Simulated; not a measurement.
# CHB (singlet): trial inputs and their diagnosis at distance B1–H3 = 1.314 Å

2 inputs are run for CHB (singlet) as typed; the log has to tell whether the result can be used and what must change.

Computed with an electronic-structure code, Gaussian basis. Level: the settings change from run to run.

18 further runs of the same task are left out: 3 for a known fault of the program, 11 that didn't finish, 4 set aside as unsound or not needed.

### 1 What is computed

The geometry derives from a PBE0/def2-TZVP stationary point (not a proven minimum). One bond is set to the value named and the two fragments are kept rigid.

3 atoms, charge 0, spin multiplicity 1.

Atoms are counted from 1 here; the program's logs count them from 0.

Bond lengths: B1–C2 1.464 Å, B1–H3 1.314 Å. Angles: C2–B1–H3 180.0°.

As a file:

```xyz
3

B     0.0000    0.0000    0.0501
C     0.0000    0.0000   -1.4141
H     0.0000    0.0000    1.3641
```

### 2 Input 1

The input, in.yaml:

```yaml
crystal:
  periodic: [false, false, false]
  atoms:
    - {symbol: B, position_ang: [0.000000, 0.000000, 0.050052]}
    - {symbol: C, position_ang: [0.000000, 0.000000, -1.414105]}
    - {symbol: H, position_ang: [0.000000, 0.000000, 1.364052]}
basis:
  gaussian: {orbitals: pcseg-2}
correlation: {method: sc_nevpt2, electrons: valence, active_space: {window: {electrons: 2, orbitals: 2}}}
scf: {lower_state_search: full}
magnetization: {spin_polarized: true, initial_magnetization: 0}
```

Run with:

```
> dft run in.yaml --threads 1 --pin off --events-out ev --progress --plain --max-ram 2393MiB
```

What it wrote:

```text
Error: invalid value for `correlation.active_space`: it starts from restricted Hartree–Fock orbitals; set hamiltonian.xc: hf without magnetization.spin_polarized
```

Wall time 0.03 s (1 thread of Arm Neoverse V2, shared host).

Diagnosis: The run was refused. An active space is asked on unrestricted orbitals. Fix: drop spin_polarized: true.

### 3 Input 2

The input, in.yaml:

```yaml
crystal:
  periodic: [false, false, false]
  atoms:
    - {symbol: B, position_ang: [0.000000, 0.000000, 0.050052]}
    - {symbol: C, position_ang: [0.000000, 0.000000, -1.414105]}
    - {symbol: H, position_ang: [0.000000, 0.000000, 1.364052]}
basis:
  gaussian: {orbitals: def2-mTZVP}
correlation: {active_space: {window: {electrons: 6, orbitals: 2}}}
```

The command is unchanged.

What it wrote:

```text
Functional definition: HF
  name "HF"
  cite "Fock, Z. Phys. 61, 126 (1930) doi:10.1007/BF01340294"
  parent pbe
  exchange = exact_x
  correlation = 0
387 factors; integrals over basis functions are off by at most 1.0e-3 eV
mean field evaluation 1: about -1710.6216 eV, gradient 1.4e1 eV
mean field evaluation 2: about -1710.6220 eV, gradient 1.4e1 eV
mean field evaluation 4: about -1711.5560 eV, gradient 2.1e0 eV
mean field evaluation 8: about -1711.5946 eV, gradient 4.0e-4 eV
mean field evaluation 16: about -1707.8945 eV, gradient 1.4e0 eV
mean field evaluation 32: about -1707.8992 eV, gradient 3.0e-3 eV
mean field evaluation 64: about -1707.8990 eV, gradient 1.9e-1 eV
mean field -1711.59456844 eV, -62.8999402298 hartree, gradient 2.4e-6 eV, S^2 0.000000; 6 other end points of the search recorded, 0 dependent functions left out
reference -1711.59456844 eV, -62.8999402298 hartree; 6, 6 occupied and 35, 35 virtual orbitals, 387 factors
Error: 6 electrons in 2 orbitals form no window around the highest filled level of the reference
```

Wall time 0.21 s (1 thread of Arm Neoverse V2, shared host).

What is wrong: The run stopped with an error. The active window can't be built from these electrons and orbitals. To mend it, choose counts that fit the spin, the electrons and the basis.

### 4 How the runs ended

```
input                   level                ended                                                               cause    time
    1     NEVPT2(2,2)/pcseg-2              refused                   an active space is asked on unrestricted orbitals  0.03 s
    2  CASSCF(6,2)/def2-mTZVP  stopped by an error  the active window can't be built from these electrons and orbitals  0.21 s
```

1 refused, 1 stopped by an error.
